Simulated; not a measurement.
Results of r²SCAN-D4 (PAW) for chalcopyrite AgGaSe2.

Numerical settings: plane-wave cutoff 560 eV, 8×8×8 k mesh, Fermi–Dirac smearing 0.01 eV, no spin polarisation, scalar-relativistic PAW data made under PBE.

Shape and atoms are relaxed at each volume.

The direct gap at Γ against volume; x = 100 ln(V/24.535 Å³). One gap is withheld.

| V (Å³/atom) | x | gap (eV) |
|---|---|---|
| 23.553 | -4.08 | ? |
| 24.044 | -2.02 | 0.936 |
| 24.535 | 0.00 | 0.878 |
| 25.025 | 1.98 | 0.825 |
| 25.516 | 3.92 | 0.773 |

Question: Fit a straight line to the rows shown, give the volume deformation potential and predict the withheld gap.

Answer: Means of the 4 rows: x̄ = 0.970, ȳ = 0.8530 eV. Σ(x − x̄)(y − ȳ) = -0.5367 and Σ(x − x̄)² = 19.604, so the slope is -0.0274 eV per unit of x, and dE_g/d ln V = -2.7 eV. At x = -4.08: 0.8530 + (-0.0274) × (-4.08 − (0.970)) = 0.991 eV. The run gives 1.001 eV, 0.010 eV above the line.

Measured, for comparison: band gap 1.83 eV (temperature not stated, not corrected to a static lattice, direct or pseudo-direct at Γ; as tabulated in Ghosh et al. (2024), arXiv:2401.16805).

Spin–orbit coupling is not included.

Note: the bulk modulus comes from volumes at which shape and atoms were relaxed.
